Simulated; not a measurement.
# AlO+ (triplet): inputs that go wrong

1 input is run for AlO+ (triplet) as typed; the log has to tell whether the result can be used and what must change.

The runs use an electronic-structure code, Gaussian basis; the settings change from run to run.

24 further runs of the same task are left out: 8 for a known fault of the program, 7 that didn't finish, 9 set aside as unsound or not needed.

**1. The system**

The geometry is a PBE0/def2-TZVP stationary point (not a proven minimum) of the parent state, kept for this charge and spin.

2 atoms, charge 1, spin multiplicity 3.

Atoms are counted from 1 here; the program's logs count them from 0.

Bond lengths: Al1–O2 1.784 Å.

**2. Input 1**

Input file in.yaml:

```yaml
crystal:
  periodic: [false, false, false]
  atoms:
    - {symbol: Al, position_ang: [0.300000, 0.000000, 1.834100]}
    - {symbol: O, position_ang: [0.000000, 0.000000, 1.784100]}
basis:
  gaussian: {orbitals: def2-SVP}
total_charge: 1
magnetization: {spin_polarized: false, initial_magnetization: 2}
correlation: {method: fic_nevpt4_sd, electrons: valence, active_space: {window: {electrons: 4, orbitals: 7}, states: [{multiplicity: 3, weights: [1, 0.5]}, {multiplicity: 5, weights: [1]}]}}
accuracy: high
```

Started as:

```sh
$ dft run in.yaml --threads 1 --pin off --events-out ev --progress --plain --max-ram 2393MiB
```

The program printed:

```text
Functional definition: HF
  name "HF"
  cite "Fock, Z. Phys. 61, 126 (1930) doi:10.1007/BF01340294"
  parent pbe
  exchange = exact_x
  correlation = 0
467 factors; integrals over basis functions are off by at most 3.5e-9 eV
mean field evaluation 1: about -7424.2388 eV, gradient 5.1e1 eV
mean field evaluation 2: about -7424.6406 eV, gradient 5.1e1 eV
mean field evaluation 4: about -7429.5760 eV, gradient 2.7e0 eV
mean field evaluation 8: about -7429.5915 eV, gradient 8.2e-2 eV
mean field evaluation 16: about -7429.5916 eV, gradient 6.4e-9 eV
mean field -7429.59160001 eV, -273.0324553424 hartree, gradient 6.4e-9 eV, S^2 2.000000; 2 other end points of the search recorded, 0 dependent functions left out
reference -7429.59160001 eV, -273.0324553424 hartree; 11, 9 occupied and 21, 23 virtual orbitals, 467 factors
state -7430.03335167 eV, -273.0486894165 hartree
state -7429.63394336 eV, -273.0340114318 hartree
state -7430.03335167 eV, -273.0486894165 hartree; corrected -7432.49980589 eV, -273.1393299372 hartree
state -7429.63394336 eV, -273.0340114318 hartree; corrected -7432.48456135 eV, -273.1387697105 hartree
state -7420.97825536 eV, -272.7159207649 hartree
state -7420.97825536 eV, -272.7159207649 hartree; corrected -7422.99627214 eV, -272.7900815136 hartree
Total energy: -7428.69534348 eV, -272.9995185224 hartree
```

It took 15 s on 1 thread of Intel Xeon at 2.50GHz, shared host.

**Diagnosis.** The run converged, which proves nothing about the input. One atom lies on top of another. The shortest distance is 0.30 Å, against 1.78 Å in the geometry of step 1. Its energy belongs to another geometry. Fix: restore its position.

**3. Summary**

```csv
input,level,ended,cause,time
1,"NEVPT4(SD)(4,7)/def2-SVP",converged,one atom lies on top of another,15 s
```

1 converged. The input that converges on a wrong geometry or spin is the dangerous one: no error points at it, so geometry and ⟨S²⟩ have to be checked.
